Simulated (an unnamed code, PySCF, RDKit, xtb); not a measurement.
# CCl4: from the formula to a structure, part 2 of 2

Only the formula CCl4 is given. Aim: find the structure of lowest free energy at 400 K, then its properties.

xtb, the unnamed code and PySCF; isolated molecules.

### Step 13. Frequencies after a tight-binding relaxation (GFN2-xTB)

Input file start.xyz:

```xyz
5
c554a
C      0.328514    -1.131958     0.488382
Cl     1.080883    -0.595345    -1.046866
Cl    -0.782119     0.140891     1.086164
Cl     1.607100    -1.429980     1.707972
Cl    -0.591809    -2.643384     0.206254
```

Command:

```
$ xtb start.xyz --gfn 2 --ohess tight
```

The program printed (excerpt; [...] marks lines left out):

```text
* xtb version 6.7.1
[...]
          :  # basis functions                  44          :
[...]
          :  # electrons                        32          :
[...]
          :  Hamiltonian                  GFN2-xTB          :
[...]
          :  net charge                          0          :
          :  unpaired electrons                  0          :
[...]
   *** convergence criteria satisfied after 9 iterations ***
[...]
   *** GEOMETRY OPTIMIZATION CONVERGED AFTER 4 ITERATIONS ***
[...]
   *** convergence criteria satisfied after 3 iterations ***
[...]
         ::                     SUMMARY                     ::
         :::::::::::::::::::::::::::::::::::::::::::::::::::::
         :: total energy             -20.321876789329 Eh    ::
         :: gradient norm              0.000232100596 Eh/a0 ::
         :: HOMO-LUMO gap              5.109662823764 eV    ::
         ::.................................................::
         :: SCC energy               -20.338452363354 Eh    ::
         :: -> isotropic ES            0.013750011990 Eh    ::
         :: -> anisotropic ES          0.002416936805 Eh    ::
         :: -> anisotropic XC          0.002104247344 Eh    ::
         :: -> dispersion             -0.005909801795 Eh    ::
         :: repulsion energy           0.016575574025 Eh    ::
         :: add. restraining           0.000000000000 Eh    ::
         :: total charge              -0.000000000000 e     ::
         :::::::::::::::::::::::::::::::::::::::::::::::::::::
[...]
        16        2.0000           -0.4635164             -12.6129 (HOMO)
        17                         -0.2757397              -7.5033 (LUMO)
[...]
     #   Z          covCN         q      C6AA      α(0)
     1   6 C        3.554     0.273    17.220     6.060
     2  17 Cl       1.355    -0.068   101.311    15.399
     3  17 Cl       1.355    -0.068   101.311    15.399
     4  17 Cl       1.355    -0.068   101.311    15.399
     5  17 Cl       1.355    -0.068   101.311    15.399
[...]
          | TOTAL ENERGY              -20.321876789329 Eh   |
          | TOTAL ENTHALPY            -20.306797306018 Eh   |
          | TOTAL FREE ENERGY         -20.342836244668 Eh   |
          | GRADIENT NORM               0.000232078301 Eh/α |
[...]
```

### Step 14. Electronic excitations (TD-B3LYP/def2-SVPD)

An in-house driver calls PySCF's response routines at TD-B3LYP/def2-SVPD; it has no typed input.

The program printed:

```text
coarse grid: 7584 points
cycle   1  E = -1878.0372491465  dE =  5.935e-01  |g| = 6.764e-01  |ddm| = 2.773e+00
cycle   2  E = -1877.5611583321  dE =  4.761e-01  |g| = 1.627e+00  |ddm| = 1.992e+00
cycle   3  E = -1878.1562984047  dE = -5.951e-01  |g| = 6.051e-02  |ddm| = 1.437e+00
cycle   4  E = -1878.1570058353  dE = -7.074e-04  |g| = 2.358e-02  |ddm| = 8.533e-02
cycle   5  E = -1878.1571560744  dE = -1.502e-04  |g| = 8.452e-04  |ddm| = 3.259e-02
cycle   6  E = -1878.1571562803  dE = -2.059e-07  |g| = 2.965e-05  |ddm| = 2.173e-03
final grid: 58192 points
cycle   7  E = -1878.3468878604  dE = -4.940e-06  |g| = 3.041e-03  |ddm| = 2.217e-02
cycle   8  E = -1878.3468846785  dE =  3.182e-06  |g| = 4.728e-03  |ddm| = 7.742e-03
cycle   9  E = -1878.3468896622  dE = -4.984e-06  |g| = 1.020e-03  |ddm| = 5.015e-03
cycle  10  E = -1878.3468899318  dE = -2.697e-07  |g| = 4.632e-05  |ddm| = 1.112e-03
cycle  11  E = -1878.3468899324  dE = -5.489e-10  |g| = 1.494e-05  |ddm| = 9.321e-05
converged SCF energy = -1878.3468899324

Static polarisability (au): isotropic 70.994, principal 70.993 70.994 70.994

Singlet excitations
state   eV       nm        f      main configurations
  1   5.6196    220.6   0.00000   H->L 0.98
  2   5.6196    220.6   0.00000   H-1->L 0.91
  3   5.6197    220.6   0.00000   H-2->L 0.90
  4   6.6217    187.2   0.01803   H-3->L 0.90
  5   6.6217    187.2   0.01803   H-4->L 0.54, H-5->L 0.38
  6   6.6217    187.2   0.01803   H-5->L 0.52, H-4->L 0.39
  7   6.7830    182.8   0.00000   H-1->L+1 0.42, H->L+3 0.16, H-2->L+2 0.13
  8   6.7830    182.8   0.00000   H-2->L+3 0.22, H->L+2 0.18, H->L+3 0.15

Triplet excitations (Tamm-Dancoff, eV): 5.1553 5.1553 5.1553
```

The roots found:

```
excited state  energy (eV)  strength
            1        5.620    0.0000
            2        5.620    0.0000
            3        5.620    0.0000
            4        6.622    0.0180
            5        6.622    0.0180
            6        6.622    0.0180
            7        6.783    0.0000
            8        6.783    0.0000
```

### Step 15. NMR shieldings (GIAO PBE0/pcSseg-1)

An in-house driver calls PySCF's response routines at GIAO PBE0/pcSseg-1; it has no typed input.

The program printed:

```text
coarse grid: 7584 points
cycle   1  E = -1877.9777042440  dE =  6.606e-01  |g| = 7.282e-01  |ddm| = 2.355e+00
cycle   2  E = -1877.5231823805  dE =  4.545e-01  |g| = 1.661e+00  |ddm| = 1.687e+00
cycle   3  E = -1878.1152610297  dE = -5.921e-01  |g| = 8.035e-02  |ddm| = 1.125e+00
cycle   4  E = -1878.1166897376  dE = -1.429e-03  |g| = 1.643e-02  |ddm| = 6.522e-02
cycle   5  E = -1878.1167498235  dE = -6.009e-05  |g| = 1.304e-03  |ddm| = 1.914e-02
cycle   6  E = -1878.1167501538  dE = -3.302e-07  |g| = 1.550e-04  |ddm| = 1.746e-03
final grid: 58192 points
cycle   7  E = -1878.1428183311  dE = -2.599e-05  |g| = 5.652e-03  |ddm| = 1.396e-02
cycle   8  E = -1878.1428113056  dE =  7.026e-06  |g| = 6.936e-03  |ddm| = 8.361e-03
cycle   9  E = -1878.1428216764  dE = -1.037e-05  |g| = 2.264e-03  |ddm| = 6.824e-03
cycle  10  E = -1878.1428227571  dE = -1.081e-06  |g| = 6.810e-05  |ddm| = 1.820e-03
cycle  11  E = -1878.1428227580  dE = -9.577e-10  |g| = 1.774e-05  |ddm| = 9.822e-05
converged SCF energy = -1878.1428227580

GIAO shielding tensors (ppm)
atom      isotropic    diamagn.    paramagn.     s11        s22        s33       span
  0 C       40.072     239.484    -199.412     40.070     40.072     40.073      0.002
  1 Cl     279.584    1143.738    -864.154    -31.236    -31.234    901.223    932.459
  2 Cl     279.597    1143.836    -864.239    -31.227    -31.201    901.218    932.445
  3 Cl     279.594    1143.139    -863.545    -31.227    -31.210    901.219    932.446
  4 Cl     279.586    1143.159    -863.574    -31.235    -31.230    901.222    932.457
```

Isotropic shieldings, averaged over atoms that the bond graph makes equivalent (absolute, not shifts):

```
             atoms  shielding (ppm)
                C1             40.1
Cl2, Cl3, Cl4, Cl5            279.6
```

### Step 16. The cation at the same geometry (PBE0/def2-TZVPD)

Input file input.yaml:

```yaml
basis:
  gaussian: {orbitals: def2-TZVPD}
crystal:
  periodic: [false, false, false]
  atoms:
    - symbol: C
      position_ang: [0.328514, -1.131958, 0.488382]
    - symbol: Cl
      position_ang: [1.080883, -0.595345, -1.046866]
    - symbol: Cl
      position_ang: [-0.782119, 0.140891, 1.086164]
    - symbol: Cl
      position_ang: [1.607100, -1.429980, 1.707972]
    - symbol: Cl
      position_ang: [-0.591809, -2.643384, 0.206254]
total_charge: 1
magnetization: {spin_polarized: true, initial_magnetization: 1}
hamiltonian: {xc: pbe0}
```

Command:

```
$ dft run input.yaml --threads 1 --pin off --max-ram 2610MiB --events-out events.jsonl --progress --plain --runs-dir runs
```

The program printed:

```text
Warning: RAYON_NUM_THREADS=1 ignored (pool sized by the plan → 1); use --threads N
[... 2 set-up lines as earlier in the session ...]
  parameter a = 0.25
  parameter kappa = 0.804
  parameter beta = 0.06672455060314922
  exchange = (1 - a)*pbe_x(kappa = kappa, mu = beta*pi^2/3) + a*exact_x
  correlation = pbe_c(beta = beta)
1406 factors; their error is unknown
mean field evaluation 1: about -51098.1612 eV, gradient 1.9e1 eV
mean field evaluation 2: about -51095.0673 eV, gradient 3.2e1 eV
mean field evaluation 4: about -51099.9148 eV, gradient 8.8e-1 eV
mean field evaluation 8: about -51100.0312 eV, gradient 4.1e-2 eV
mean field evaluation 16: about -51100.0312 eV, gradient 7.3e-4 eV
```

Run time: 5 min. Hardware: 1 thread of AMD EPYC (Zen 3), shared host.

Time ran out before the run finished.

### Step 17. The anion at the same geometry (PBE0/def2-TZVPD)

Changes to input.yaml since step 16:

```diff
@@ -1,3 +1 @@
-basis:
-  gaussian: {orbitals: def2-TZVPD}
 crystal:
@@ -15,4 +13,12 @@
       position_ang: [-0.591809, -2.643384, 0.206254]
-total_charge: 1
-magnetization: {spin_polarized: true, initial_magnetization: 1}
-hamiltonian: {xc: pbe0}
+basis:
+  gaussian:
+    orbitals: def2-TZVPD
+total_charge: -1
+magnetization:
+  spin_polarized: true
+  initial_magnetization: 1
+hamiltonian:
+  xc: {name: PBE0}
+scf:
+  lower_state_search: "off"
```

Command:

```
$ dft run input.yaml --threads 1 --pin off --max-ram 2610MiB --events-out events.jsonl --progress --plain --runs-dir runs
```

The program printed (excerpt; [...] marks lines left out):

```text
Warning: RAYON_NUM_THREADS=1 ignored (pool sized by the plan → 1); use --threads N
[... 2 set-up lines as earlier in the session ...]
[...]
1406 factors; their error is unknown
[...]
mean field -51111.54876876 eV, -1878.3147725997 hartree, gradient 5.7e-6 eV, S^2 0.751706; 0 other end points of the search recorded, 0 dependent functions left out
reference -51111.54880075 eV, -1878.3147737755 hartree; 38, 37 occupied and 183, 184 virtual orbitals, 1406 factors
Total energy: -51111.54880075 eV, -1878.3147737755 hartree
Checks for a lower state left out: stability, starts, cluster_reference, orbital_swaps, neighbouring_geometries, increment
```

It took 47 s on 1 thread of AMD EPYC (Zen 3), shared host; peak memory 0.62 GiB.

Parent less the species with the added electron: 0.30 eV.

### Step 18. The triplet at the same geometry (PBE0/def2-TZVPD)

Changes to input.yaml since step 17:

```diff
@@ -14,11 +14,4 @@
 basis:
-  gaussian:
-    orbitals: def2-TZVPD
-total_charge: -1
-magnetization:
-  spin_polarized: true
-  initial_magnetization: 1
-hamiltonian:
-  xc: {name: PBE0}
-scf:
-  lower_state_search: "off"
+  gaussian: {orbitals: def2-TZVPD}
+magnetization: {spin_polarized: true, initial_magnetization: 2}
+hamiltonian: {xc: pbe0}
```

Command:

```
$ dft run input.yaml --threads 1 --pin off --max-ram 2610MiB --events-out events.jsonl --progress --plain --runs-dir runs
```

The program printed:

```text
Warning: RAYON_NUM_THREADS=1 ignored (pool sized by the plan → 1); use --threads N
[... 7 set-up lines as earlier in the session ...]
1406 factors; their error is unknown
mean field evaluation 1: about -51105.2869 eV, gradient 9.1e0 eV
mean field evaluation 2: about -51104.2325 eV, gradient 1.7e1 eV
mean field evaluation 4: about -51105.7664 eV, gradient 1.6e0 eV
mean field evaluation 8: about -51105.7964 eV, gradient 1.8e-1 eV
mean field evaluation 16: about -51105.9121 eV, gradient 4.5e-3 eV
```

Run time: 5 min. Hardware: 1 thread of AMD EPYC (Zen 3), shared host.

The run was cut off at its time limit.

### Step 19. Stability of the closed-shell solution (PBE0/def2-SVP)

Input file run.py:

```python
from pyscf import gto, dft

mol = gto.Mole()
mol.atom = '''
C    0.328514  -1.131958   0.488382
Cl   1.080883  -0.595345  -1.046866
Cl  -0.782119   0.140891   1.086164
Cl   1.607100  -1.429980   1.707972
Cl  -0.591809  -2.643384   0.206254
'''
mol.max_memory = 1860
mol.verbose = 3
mol.basis = 'def2-svp'
mol.build()

ks = dft.RKS(mol, xc='pbe0')
ks = ks.density_fit(auxbasis='def2-universal-jkfit')
ks.max_cycle = 100
ks.grids.level = 3
ks.kernel()
if not ks.converged:
    ks = ks.newton().run(ks.mo_coeff, ks.mo_occ)

e_tot = ks.e_tot
print('E(%s) = %.9f' % ('PBE0', e_tot))
mo_i, mo_e, stable_i, stable_e = ks.stability(internal=True, external=True, return_status=True)
print('stable: internal', stable_i, 'external', stable_e)
```

Command:

```
$ OMP_NUM_THREADS=1 python run.py
```

The program printed:

```text
converged SCF energy = -1877.61918479846
E(PBE0) = -1877.619184798
<class 'pyscf.df.df_jk.DFRKS'> wavefunction is stable in the internal stability analysis
<class 'pyscf.df.df_jk.DFRKS'> wavefunction is stable in the real -> complex stability analysis
<class 'pyscf.df.df_jk.DFRKS'> wavefunction is stable in the RHF/RKS -> UHF/UKS stability analysis
stable: internal True external True
```

### Step 20. Summary of results

The summary covers parts 1 to 2.

| quantity | value |
| --- | --- |
| lowest structure found | ClC(Cl)(Cl)Cl, singlet, Td |
| funnel | 7 starts, 5 minima at GFN2-xTB, 8 screening runs, 3 relaxed, 1 ranked |
| harmonic wavenumbers, lowest and highest (B3LYP/6-31G*) | 217 and 747 cm⁻¹ |
| rotational constants, same geometry | 0.05554, 0.05554 cm⁻¹ |
| dipole moment (PBE0/def2-TZVPD) | 0.00 D |
| HOMO energy (PBE0/def2-TZVPD) | -9.17 eV |
| LUMO energy (PBE0/def2-TZVPD) | -2.00 eV |
| HOMO–LUMO gap (PBE0/def2-TZVPD) | 7.17 eV |
| lowest excitation (TD-B3LYP/def2-SVPD) | 5.62 eV (f = 0.000) |
| lowest triplet excitation, same level, Tamm-Dancoff | 5.16 eV |
| vertical electron affinity | 0.30 eV |

In words: The lowest structure found is `ClC(Cl)(Cl)Cl`. Only this structure reached the final ranking, so no rival was compared at the last level. Measured bands beside the harmonic value that lies nearest after scaling by 0.96 (printed unscaled): 217 cm⁻¹ (quoted in “Jahn-Teller Distortion and Dissociation of CCl4^+ by Transient X-ray Spectroscopy Simultaneously at the Carbon K- and Chlorine L-Edge”, 2022, arxiv:2204.13800), calculated 217 cm⁻¹; 314 cm⁻¹ (quoted in “Jahn-Teller Distortion and Dissociation of CCl4^+ by Transient X-ray Spectroscopy Simultaneously at the Carbon K- and Chlorine L-Edge”, 2022, arxiv:2204.13800), calculated 314 cm⁻¹; 459 cm⁻¹ (quoted in “Jahn-Teller Distortion and Dissociation of CCl4^+ by Transient X-ray Spectroscopy Simultaneously at the Carbon K- and Chlorine L-Edge”, 2022, arxiv:2204.13800), calculated 449 cm⁻¹; 776 cm⁻¹ (quoted in “Jahn-Teller Distortion and Dissociation of CCl4^+ by Transient X-ray Spectroscopy Simultaneously at the Carbon K- and Chlorine L-Edge”, 2022, arxiv:2204.13800), calculated 747 cm⁻¹. The calculated values lie -3.7 to +0.1 % away; anharmonicity is left out, and bands are matched by nearness alone, so a match can be wrong and a large miss can look smaller than it is. Of 8 measured bands 4 are shown: one to each calculated mode, the highest modes. Lowest found is not proven lowest: the search is finite, and each finalist counts with one conformer.
